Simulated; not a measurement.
# PH+ (doublet): PBE, r2SCAN over a scan of the distance P1–H2, cc-pVTZ

Aim: run PH+ (doublet) with these functionals over a scan of the distance P1–H2, and hold them against the top wave-function level at the same points.

Program: an electronic-structure code, Gaussian basis. Level of theory: cc-pVTZ, all electrons in the functionals. These are calculated values, not measurements.

To be run: PBE, r2SCAN, at 1.122 Å; 1.304 Å; 1.434 Å; 1.539 Å; 1.779 Å; 1.955 Å; 2.318 Å; 2.705 Å; 3.148 Å; 3.781 Å; 4.854 Å.

27 further runs of the same task are left out: 1 for a known fault of the program, 20 that didn't finish, 6 set aside as unsound or not needed.

### Step 1. The system

The geometry derives from a PBE0/def2-TZVP stationary point (not a proven minimum). One bond is set to the value named and the two fragments are kept rigid.

2 atoms, charge 1, spin multiplicity 2.

Atoms are counted from 1 here; the program's logs count them from 0.

Bond lengths: P1–H2 1.434 Å.

No dispersion term is added.

The geometry shown and the zero of energy belong to the point 1.434 Å. The yardstick, FCI, and other wave-function levels (R restricted, U unrestricted, valence and pair active spaces) come from earlier runs.

### Step 2. PBE, 1.122 Å

File in.yaml:

```yaml
crystal:
  periodic: [false, false, false]
  atoms:
    - {symbol: P, position_ang: [0.000000, 0.000000, 0.000000]}
    - {symbol: H, position_ang: [0.000000, 0.000000, 1.122000]}
basis:
  gaussian: {orbitals: cc-pVTZ}
total_charge: 1
magnetization: {spin_polarized: true, initial_magnetization: 1}
hamiltonian: {xc: {name: PBE}}
output: {orbitals: {seedname: orbitals}}
```

On the command line:

```
$ dft run in.yaml --threads 1 --pin off --events-out ev --progress --plain --max-ram 2393MiB
```

What it wrote:

```text
Functional definition: PBE
  name "PBE"
  cite "Perdew, Burke & Ernzerhof, Phys. Rev. Lett. 77, 3865 (1996) doi:10.1103/PhysRevLett.77.3865"
  parent pbe
  parameter kappa = 0.804
  parameter beta = 0.06672455060314922
  exchange = pbe_x(kappa = kappa, mu = beta*pi^2/3)
  correlation = pbe_c(beta = beta)
325 factors; their error is unknown
mean field evaluation 1: about -9285.6684 eV, gradient 1.4e1 eV
mean field evaluation 2: about -9286.4912 eV, gradient 7.6e0 eV
mean field evaluation 4: about -9286.8258 eV, gradient 3.1e-1 eV
mean field evaluation 8: about -9286.8163 eV, gradient 9.0e-4 eV
mean field evaluation 16: about -9286.8162 eV, gradient 9.1e-2 eV
mean field -9286.81629620 eV, -341.2842040551 hartree, gradient 2.0e-5 eV, S^2 0.754424; 2 other end points of the search recorded, 0 dependent functions left out
reference -9286.81632117 eV, -341.2842049728 hartree; 8, 7 occupied and 40, 41 virtual orbitals, 325 factors
Total energy: -9286.81632117 eV, -341.2842049728 hartree
```

It took 0.69 s on 1 thread of Arm Neoverse V1, shared host.

From the report: ⟨S²⟩ of the determinant 0.754 (pure doublet: 0.75).

### Step 3. PBE, 1.304 Å

Changes to in.yaml since step 2:

```diff
@@ -4,3 +4,3 @@
     - {symbol: P, position_ang: [0.000000, 0.000000, 0.000000]}
-    - {symbol: H, position_ang: [0.000000, 0.000000, 1.122000]}
+    - {symbol: H, position_ang: [0.000000, 0.000000, 1.304000]}
 basis:
```

Launched as before.

What it wrote:

```text
Functional definition: PBE
  name "PBE"
  cite "Perdew, Burke & Ernzerhof, Phys. Rev. Lett. 77, 3865 (1996) doi:10.1103/PhysRevLett.77.3865"
  parent pbe
  parameter kappa = 0.804
  parameter beta = 0.06672455060314922
  exchange = pbe_x(kappa = kappa, mu = beta*pi^2/3)
  correlation = pbe_c(beta = beta)
325 factors; their error is unknown
mean field evaluation 1: about -9287.5206 eV, gradient 1.1e1 eV
mean field evaluation 2: about -9288.1229 eV, gradient 6.1e0 eV
mean field evaluation 4: about -9288.3522 eV, gradient 3.7e-1 eV
mean field evaluation 8: about -9288.3430 eV, gradient 1.6e-3 eV
mean field evaluation 16: about -9288.3438 eV, gradient 1.2e-1 eV
mean field -9288.34301381 eV, -341.3403098926 hartree, gradient 3.4e-6 eV, S^2 0.754411; 4 other end points of the search recorded, 0 dependent functions left out
reference -9288.34303904 eV, -341.3403108198 hartree; 8, 7 occupied and 40, 41 virtual orbitals, 325 factors
Total energy: -9288.34303904 eV, -341.3403108198 hartree
```

Run time: 0.72 s. Hardware: 1 thread of Arm Neoverse V1, shared host.

From the report: ⟨S²⟩ of the determinant 0.754 (pure doublet: 0.75).

### Step 4. PBE, 1.434 Å

Changes to in.yaml since step 3:

```diff
@@ -4,3 +4,3 @@
     - {symbol: P, position_ang: [0.000000, 0.000000, 0.000000]}
-    - {symbol: H, position_ang: [0.000000, 0.000000, 1.304000]}
+    - {symbol: H, position_ang: [0.000000, 0.000000, 1.434200]}
 basis:
```

Same command.

What it wrote:

```text
Functional definition: PBE
  name "PBE"
  cite "Perdew, Burke & Ernzerhof, Phys. Rev. Lett. 77, 3865 (1996) doi:10.1103/PhysRevLett.77.3865"
  parent pbe
  parameter kappa = 0.804
  parameter beta = 0.06672455060314922
  exchange = pbe_x(kappa = kappa, mu = beta*pi^2/3)
  correlation = pbe_c(beta = beta)
325 factors; their error is unknown
mean field evaluation 1: about -9287.9371 eV, gradient 1.0e1 eV
mean field evaluation 2: about -9288.4305 eV, gradient 5.3e0 eV
mean field evaluation 4: about -9288.6060 eV, gradient 4.3e-1 eV
mean field evaluation 8: about -9288.5969 eV, gradient 2.5e-3 eV
mean field evaluation 16: about -9288.5976 eV, gradient 1.1e-1 eV
mean field -9288.59690559 eV, -341.3496402435 hartree, gradient 4.7e-6 eV, S^2 0.754439; 2 other end points of the search recorded, 0 dependent functions left out
reference -9288.59693082 eV, -341.3496411705 hartree; 8, 7 occupied and 40, 41 virtual orbitals, 325 factors
Total energy: -9288.59693082 eV, -341.3496411705 hartree
```

Run time: 0.69 s. Hardware: 1 thread of Arm Neoverse V1, shared host.

From the report: ⟨S²⟩ of the determinant 0.754 (pure doublet: 0.75).

### Step 5. PBE, 1.539 Å

Changes to in.yaml since step 4:

```diff
@@ -4,3 +4,3 @@
     - {symbol: P, position_ang: [0.000000, 0.000000, 0.000000]}
-    - {symbol: H, position_ang: [0.000000, 0.000000, 1.434200]}
+    - {symbol: H, position_ang: [0.000000, 0.000000, 1.539000]}
 basis:
```

The command is unchanged.

What it wrote:

```text
Functional definition: PBE
  name "PBE"
  cite "Perdew, Burke & Ernzerhof, Phys. Rev. Lett. 77, 3865 (1996) doi:10.1103/PhysRevLett.77.3865"
  parent pbe
  parameter kappa = 0.804
  parameter beta = 0.06672455060314922
  exchange = pbe_x(kappa = kappa, mu = beta*pi^2/3)
  correlation = pbe_c(beta = beta)
325 factors; their error is unknown
mean field evaluation 1: about -9287.9777 eV, gradient 9.1e0 eV
mean field evaluation 2: about -9288.4092 eV, gradient 4.8e0 eV
mean field evaluation 4: about -9288.5465 eV, gradient 4.9e-1 eV
mean field evaluation 8: about -9288.5372 eV, gradient 3.3e-3 eV
mean field evaluation 16: about -9288.3781 eV, gradient 4.1e0 eV
mean field evaluation 32: about -9288.5372 eV, gradient 1.8e-5 eV
mean field -9288.53715863 eV, -341.3474445832 hartree, gradient 1.8e-5 eV, S^2 0.754526; 4 other end points of the search recorded, 0 dependent functions left out
reference -9288.53718384 eV, -341.3474455095 hartree; 8, 7 occupied and 40, 41 virtual orbitals, 325 factors
Total energy: -9288.53718384 eV, -341.3474455095 hartree
```

It took 0.75 s on 1 thread of Arm Neoverse V1, shared host.

From the report: ⟨S²⟩ of the determinant 0.755 (pure doublet: 0.75).

From 1.434 Å: +0.060 eV.

### Step 6. PBE, 1.779 Å

Changes to in.yaml since step 5:

```diff
@@ -4,3 +4,3 @@
     - {symbol: P, position_ang: [0.000000, 0.000000, 0.000000]}
-    - {symbol: H, position_ang: [0.000000, 0.000000, 1.539000]}
+    - {symbol: H, position_ang: [0.000000, 0.000000, 1.779000]}
 basis:
```

The command is unchanged.

What it wrote:

```text
Functional definition: PBE
  name "PBE"
  cite "Perdew, Burke & Ernzerhof, Phys. Rev. Lett. 77, 3865 (1996) doi:10.1103/PhysRevLett.77.3865"
  parent pbe
  parameter kappa = 0.804
  parameter beta = 0.06672455060314922
  exchange = pbe_x(kappa = kappa, mu = beta*pi^2/3)
  correlation = pbe_c(beta = beta)
325 factors; their error is unknown
mean field evaluation 1: about -9287.5568 eV, gradient 7.9e0 eV
mean field evaluation 2: about -9287.8887 eV, gradient 4.6e0 eV
mean field evaluation 4: about -9287.9878 eV, gradient 6.2e-1 eV
mean field evaluation 8: about -9287.9807 eV, gradient 6.5e-3 eV
mean field evaluation 16: about -9285.7303 eV, gradient 7.5e0 eV
mean field evaluation 32: about -9286.5033 eV, gradient 1.1e0 eV
mean field -9287.98068503 eV, -341.3269945556 hartree, gradient 9.6e-6 eV, S^2 0.755366; 7 other end points of the search recorded, 0 dependent functions left out
reference -9287.98071031 eV, -341.3269954843 hartree; 8, 7 occupied and 40, 41 virtual orbitals, 325 factors
Total energy: -9287.98071031 eV, -341.3269954843 hartree
```

Wall time 1.3 s (1 thread of Arm Neoverse V1, shared host).

From the report: ⟨S²⟩ of the determinant 0.755 (pure doublet: 0.75).

From 1.434 Å: +0.616 eV.

### Step 7. PBE, 1.955 Å

Changes to in.yaml since step 6:

```diff
@@ -4,3 +4,3 @@
     - {symbol: P, position_ang: [0.000000, 0.000000, 0.000000]}
-    - {symbol: H, position_ang: [0.000000, 0.000000, 1.779000]}
+    - {symbol: H, position_ang: [0.000000, 0.000000, 1.955000]}
 basis:
```

Launched as before.

What it wrote:

```text
Functional definition: PBE
  name "PBE"
  cite "Perdew, Burke & Ernzerhof, Phys. Rev. Lett. 77, 3865 (1996) doi:10.1103/PhysRevLett.77.3865"
  parent pbe
  parameter kappa = 0.804
  parameter beta = 0.06672455060314922
  exchange = pbe_x(kappa = kappa, mu = beta*pi^2/3)
  correlation = pbe_c(beta = beta)
325 factors; their error is unknown
mean field evaluation 1: about -9287.0024 eV, gradient 8.0e0 eV
mean field evaluation 2: about -9287.0442 eV, gradient 7.4e0 eV
mean field evaluation 4: about -9287.4425 eV, gradient 6.9e-1 eV
mean field evaluation 8: about -9287.4372 eV, gradient 1.7e-2 eV
mean field evaluation 16: about -9287.4372 eV, gradient 5.4e-5 eV
mean field evaluation 32: about -9286.2709 eV, gradient 6.2e-1 eV
mean field evaluation 64: about -9285.0075 eV, gradient 1.4e0 eV
mean field -9287.43718313 eV, -341.3070212291 hartree, gradient 2.2e-6 eV, S^2 0.757960; 12 other end points of the search recorded, 0 dependent functions left out
reference -9287.43720861 eV, -341.3070221655 hartree; 8, 7 occupied and 40, 41 virtual orbitals, 325 factors
Total energy: -9287.43720861 eV, -341.3070221655 hartree
```

It took 2.7 s on 1 thread of Arm Neoverse V1, shared host.

From the report: ⟨S²⟩ of the determinant 0.758 (pure doublet: 0.75).

From 1.434 Å: +1.160 eV.

### Step 8. PBE, 2.318 Å

Changes to in.yaml since step 7:

```diff
@@ -4,3 +4,3 @@
     - {symbol: P, position_ang: [0.000000, 0.000000, 0.000000]}
-    - {symbol: H, position_ang: [0.000000, 0.000000, 1.955000]}
+    - {symbol: H, position_ang: [0.000000, 0.000000, 2.318000]}
 basis:
```

Launched as before.

What it wrote:

```text
Functional definition: PBE
  name "PBE"
  cite "Perdew, Burke & Ernzerhof, Phys. Rev. Lett. 77, 3865 (1996) doi:10.1103/PhysRevLett.77.3865"
  parent pbe
  parameter kappa = 0.804
  parameter beta = 0.06672455060314922
  exchange = pbe_x(kappa = kappa, mu = beta*pi^2/3)
  correlation = pbe_c(beta = beta)
325 factors; their error is unknown
mean field evaluation 1: about -9285.2470 eV, gradient 1.1e1 eV
mean field evaluation 2: about -9279.5832 eV, gradient 2.3e1 eV
mean field evaluation 4: about -9286.3418 eV, gradient 1.5e0 eV
mean field evaluation 8: about -9286.3857 eV, gradient 2.2e-1 eV
mean field evaluation 16: about -9286.3766 eV, gradient 2.7e-4 eV
mean field evaluation 32: about -9286.3606 eV, gradient 1.1e0 eV
mean field evaluation 64: about -9286.0727 eV, gradient 5.5e-1 eV
mean field evaluation 96: about -9285.8361 eV, gradient 6.2e-1 eV
mean field -9286.39134651 eV, -341.2685874421 hartree, gradient 1.6e-5 eV, S^2 1.041868; 14 other end points of the search recorded, 0 dependent functions left out
reference -9286.39137379 eV, -341.2685884445 hartree; 8, 7 occupied and 40, 41 virtual orbitals, 325 factors
Total energy: -9286.39137379 eV, -341.2685884445 hartree
```

Wall time 2.6 s (1 thread of Arm Neoverse V1, shared host).

From the report: ⟨S²⟩ of the determinant 1.042 (pure doublet: 0.75).

From 1.434 Å: +2.206 eV.

### Step 9. PBE, 2.705 Å

Changes to in.yaml since step 8:

```diff
@@ -4,3 +4,3 @@
     - {symbol: P, position_ang: [0.000000, 0.000000, 0.000000]}
-    - {symbol: H, position_ang: [0.000000, 0.000000, 2.318000]}
+    - {symbol: H, position_ang: [0.000000, 0.000000, 2.705000]}
 basis:
```

Launched as before.

What it wrote (excerpt; [...] marks lines left out):

```text
Functional definition: PBE
  name "PBE"
  cite "Perdew, Burke & Ernzerhof, Phys. Rev. Lett. 77, 3865 (1996) doi:10.1103/PhysRevLett.77.3865"
  parent pbe
[...]
325 factors; their error is unknown
[...]
mean field -9285.83267150 eV, -341.2480565143 hartree, gradient 7.9e-6 eV, S^2 1.628026; 16 other end points of the search recorded, 0 dependent functions left out
reference -9285.83270243 eV, -341.2480576507 hartree; 8, 7 occupied and 40, 41 virtual orbitals, 325 factors
Total energy: -9285.83270243 eV, -341.2480576507 hartree
```

Run time: 4.7 s. Hardware: 1 thread of Arm Neoverse V1, shared host.

From the report: ⟨S²⟩ of the determinant 1.628 (pure doublet: 0.75). The determinant is far from a pure spin state, so its energy mixes those of several spin states (harmless only where they are near-degenerate, as at dissociation).

From 1.434 Å: +2.764 eV.

### Step 10. PBE, 3.148 Å

Changes to in.yaml since step 9:

```diff
@@ -4,3 +4,3 @@
     - {symbol: P, position_ang: [0.000000, 0.000000, 0.000000]}
-    - {symbol: H, position_ang: [0.000000, 0.000000, 2.705000]}
+    - {symbol: H, position_ang: [0.000000, 0.000000, 3.148000]}
 basis:
```

Launched as before.

What it wrote:

```text
Functional definition: PBE
  name "PBE"
  cite "Perdew, Burke & Ernzerhof, Phys. Rev. Lett. 77, 3865 (1996) doi:10.1103/PhysRevLett.77.3865"
  parent pbe
  parameter kappa = 0.804
  parameter beta = 0.06672455060314922
  exchange = pbe_x(kappa = kappa, mu = beta*pi^2/3)
  correlation = pbe_c(beta = beta)
325 factors; their error is unknown
mean field evaluation 1: about -9279.6802 eV, gradient 1.7e1 eV
mean field evaluation 2: about -9266.6619 eV, gradient 3.1e1 eV
mean field evaluation 4: about -9285.2160 eV, gradient 4.8e0 eV
mean field evaluation 8: about -9285.6449 eV, gradient 3.5e-1 eV
mean field evaluation 16: about -9285.6387 eV, gradient 2.3e-5 eV
mean field evaluation 32: about -9285.4800 eV, gradient 1.0e-2 eV
mean field evaluation 64: about -9285.1336 eV, gradient 4.7e0 eV
mean field -9285.63873623 eV, -341.2409295246 hartree, gradient 9.2e-6 eV, S^2 1.755793; 7 other end points of the search recorded, 0 dependent functions left out
reference -9285.63877011 eV, -341.2409307694 hartree; 8, 7 occupied and 40, 41 virtual orbitals, 325 factors
Total energy: -9285.63877011 eV, -341.2409307694 hartree
```

Wall time 2.6 s (1 thread of Arm Neoverse V1, shared host).

From the report: ⟨S²⟩ of the determinant 1.756 (pure doublet: 0.75). The determinant is far from a pure spin state, so its energy mixes those of several spin states (harmless only where they are near-degenerate, as at dissociation).

From 1.434 Å: +2.958 eV.

### Step 11. PBE, 3.781 Å

Changes to in.yaml since step 10:

```diff
@@ -4,3 +4,3 @@
     - {symbol: P, position_ang: [0.000000, 0.000000, 0.000000]}
-    - {symbol: H, position_ang: [0.000000, 0.000000, 3.148000]}
+    - {symbol: H, position_ang: [0.000000, 0.000000, 3.781000]}
 basis:
```

The command is unchanged.

What it wrote:

```text
Functional definition: PBE
  name "PBE"
  cite "Perdew, Burke & Ernzerhof, Phys. Rev. Lett. 77, 3865 (1996) doi:10.1103/PhysRevLett.77.3865"
  parent pbe
  parameter kappa = 0.804
  parameter beta = 0.06672455060314922
  exchange = pbe_x(kappa = kappa, mu = beta*pi^2/3)
  correlation = pbe_c(beta = beta)
325 factors; their error is unknown
mean field evaluation 1: about -9278.5958 eV, gradient 1.6e1 eV
mean field evaluation 2: about -9265.5649 eV, gradient 3.0e1 eV
mean field evaluation 4: about -9271.2446 eV, gradient 2.1e1 eV
mean field evaluation 8: about -9280.0542 eV, gradient 1.8e1 eV
mean field evaluation 16: about -9285.4650 eV, gradient 4.0e-1 eV
mean field evaluation 32: about -9285.5264 eV, gradient 1.2e-5 eV
mean field evaluation 64: about -9285.1323 eV, gradient 4.1e0 eV
mean field evaluation 96: about -9285.5210 eV, gradient 9.3e-2 eV
mean field -9285.52636894 eV, -341.2368001028 hartree, gradient 3.2e-6 eV, S^2 1.755681; 6 other end points of the search recorded, 0 dependent functions left out
reference -9285.52640499 eV, -341.2368014276 hartree; 8, 7 occupied and 40, 41 virtual orbitals, 325 factors
Total energy: -9285.52640499 eV, -341.2368014276 hartree
```

Run time: 3.6 s. Hardware: 1 thread of Arm Neoverse V1, shared host.

From the report: ⟨S²⟩ of the determinant 1.756 (pure doublet: 0.75). The determinant is far from a pure spin state, so its energy mixes those of several spin states (harmless only where they are near-degenerate, as at dissociation).

From 1.434 Å: +3.071 eV.

### Step 12. PBE, 4.854 Å

Changes to in.yaml since step 11:

```diff
@@ -4,3 +4,3 @@
     - {symbol: P, position_ang: [0.000000, 0.000000, 0.000000]}
-    - {symbol: H, position_ang: [0.000000, 0.000000, 3.781000]}
+    - {symbol: H, position_ang: [0.000000, 0.000000, 4.854000]}
 basis:
```

Same command.

What it wrote (excerpt; [...] marks lines left out):

```text
Functional definition: PBE
  name "PBE"
  cite "Perdew, Burke & Ernzerhof, Phys. Rev. Lett. 77, 3865 (1996) doi:10.1103/PhysRevLett.77.3865"
  parent pbe
[...]
325 factors; their error is unknown
[...]
mean field -9285.53471119 eV, -341.2371066749 hartree, gradient 3.4e-6 eV, S^2 1.755719; 19 other end points of the search recorded, 0 dependent functions left out
reference -9285.53475247 eV, -341.2371081917 hartree; 8, 7 occupied and 40, 41 virtual orbitals, 325 factors
Total energy: -9285.53475247 eV, -341.2371081917 hartree
```

Run time: 7.5 s. Hardware: 1 thread of Arm Neoverse V1, shared host.

From the report: ⟨S²⟩ of the determinant 1.756 (pure doublet: 0.75). The determinant is far from a pure spin state, so its energy mixes those of several spin states (harmless only where they are near-degenerate, as at dissociation).

From 1.434 Å: +3.062 eV.

### Step 13. r2SCAN, 1.122 Å

File in.yaml:

```yaml
crystal:
  periodic: [false, false, false]
  atoms:
    - {symbol: P, position_ang: [0.000000, 0.000000, 0.000000]}
    - {symbol: H, position_ang: [0.000000, 0.000000, 1.122000]}
basis:
  gaussian: {orbitals: cc-pVTZ}
total_charge: 1
magnetization: {spin_polarized: true, initial_magnetization: 1}
hamiltonian: {xc: {name: r2SCAN}}
output: {forces: true}
```

Same command.

What it wrote (excerpt; [...] marks lines left out):

```text
Functional definition: r2SCAN
  name "r2SCAN"
  cite "Furness, Kaplan, Ning, Perdew & Sun, J. Phys. Chem. Lett. 11, 8208 (2020) doi:10.1021/acs.jpclett.0c02405"
  cite "Furness, Kaplan, Ning, Perdew & Sun, J. Phys. Chem. Lett. 11, 9248 (2020) doi:10.1021/acs.jpclett.0c03077"
  parent r2scan
[...]
325 factors; their error is unknown
[...]
mean field -9290.42611523 eV, -341.4168624578 hartree, gradient 1.1e-5 eV, S^2 0.758650; 4 other end points of the search recorded, 0 dependent functions left out
[...]
reference -9290.42612369 eV, -341.4168627687 hartree; 8, 7 occupied and 40, 41 virtual orbitals, 325 factors
Total energy: -9290.42612369 eV, -341.4168627687 hartree
Atom 0 at     0.000000     0.000000     0.000000 Å, force    -0.000000    -0.000000   -14.009467 eV/Å
Atom 1 at     0.000000     0.000000     1.122000 Å, force     0.000000     0.000000    14.009467 eV/Å
Dipole moment:     0.000000     0.000000     0.160717 e Å
```

It took 2.9 s on 1 thread of Arm Neoverse V1, shared host.

From the report: ⟨S²⟩ of the determinant 0.759 (pure doublet: 0.75).

### Step 14. r2SCAN, 1.304 Å

Changes to in.yaml since step 13:

```diff
@@ -4,3 +4,3 @@
     - {symbol: P, position_ang: [0.000000, 0.000000, 0.000000]}
-    - {symbol: H, position_ang: [0.000000, 0.000000, 1.122000]}
+    - {symbol: H, position_ang: [0.000000, 0.000000, 1.304000]}
 basis:
```

Launched as before.

What it wrote (excerpt; [...] marks lines left out):

```text
Functional definition: r2SCAN
  name "r2SCAN"
  cite "Furness, Kaplan, Ning, Perdew & Sun, J. Phys. Chem. Lett. 11, 8208 (2020) doi:10.1021/acs.jpclett.0c02405"
  cite "Furness, Kaplan, Ning, Perdew & Sun, J. Phys. Chem. Lett. 11, 9248 (2020) doi:10.1021/acs.jpclett.0c03077"
  parent r2scan
[...]
325 factors; their error is unknown
[...]
mean field -9291.90547396 eV, -341.4712278885 hartree, gradient 1.4e-5 eV, S^2 0.758732; 4 other end points of the search recorded, 0 dependent functions left out
[...]
reference -9291.90548246 eV, -341.4712282008 hartree; 8, 7 occupied and 40, 41 virtual orbitals, 325 factors
Total energy: -9291.90548246 eV, -341.4712282008 hartree
Atom 0 at     0.000000     0.000000     0.000000 Å, force     0.000000     0.000000    -3.645643 eV/Å
Atom 1 at     0.000000     0.000000     1.304000 Å, force     0.000000    -0.000000     3.645643 eV/Å
Dipole moment:     0.000000    -0.000000     0.151587 e Å
```

Run time: 2.9 s. Hardware: 1 thread of Arm Neoverse V1, shared host.

From the report: ⟨S²⟩ of the determinant 0.759 (pure doublet: 0.75).

### Step 15. r2SCAN, 1.434 Å

File in.yaml:

```yaml
crystal:
  periodic: [false, false, false]
  atoms:
    - {symbol: P, position_ang: [0.000000, 0.000000, 0.000000]}
    - {symbol: H, position_ang: [0.000000, 0.000000, 1.434200]}
basis:
  gaussian: {orbitals: cc-pVTZ}
total_charge: 1
magnetization: {spin_polarized: true, initial_magnetization: 1}
hamiltonian: {xc: {name: r2SCAN}}
```

Same command.

What it wrote:

```text
Functional definition: r2SCAN
  name "r2SCAN"
  cite "Furness, Kaplan, Ning, Perdew & Sun, J. Phys. Chem. Lett. 11, 8208 (2020) doi:10.1021/acs.jpclett.0c02405"
  cite "Furness, Kaplan, Ning, Perdew & Sun, J. Phys. Chem. Lett. 11, 9248 (2020) doi:10.1021/acs.jpclett.0c03077"
  parent r2scan
  parameter k0 = 0.174
  parameter k1 = 0.065
  parameter a1 = 4.9479
  exchange = r2scan_x(k0 = k0, k1 = k1, a1 = a1)
  correlation = r2scan_c
325 factors; their error is unknown
mean field evaluation 1: about -9291.6617 eV, gradient 8.7e0 eV
mean field evaluation 2: about -9292.0469 eV, gradient 3.8e0 eV
mean field evaluation 4: about -9292.1309 eV, gradient 3.6e-1 eV
mean field evaluation 8: about -9292.1223 eV, gradient 2.4e-3 eV
mean field evaluation 16: about -9292.1223 eV, gradient 2.5e-5 eV
mean field evaluation 32: about -9292.0822 eV, gradient 5.5e-1 eV
mean field -9292.12230411 eV, -341.4791962493 hartree, gradient 5.8e-6 eV, S^2 0.758835; 4 other end points of the search recorded, 0 dependent functions left out
reference -9292.12231266 eV, -341.4791965636 hartree; 8, 7 occupied and 40, 41 virtual orbitals, 325 factors
Total energy: -9292.12231266 eV, -341.4791965636 hartree
```

Wall time 2.8 s (1 thread of Arm Neoverse V1, shared host).

From the report: ⟨S²⟩ of the determinant 0.759 (pure doublet: 0.75).

[end of part 1 of 2]
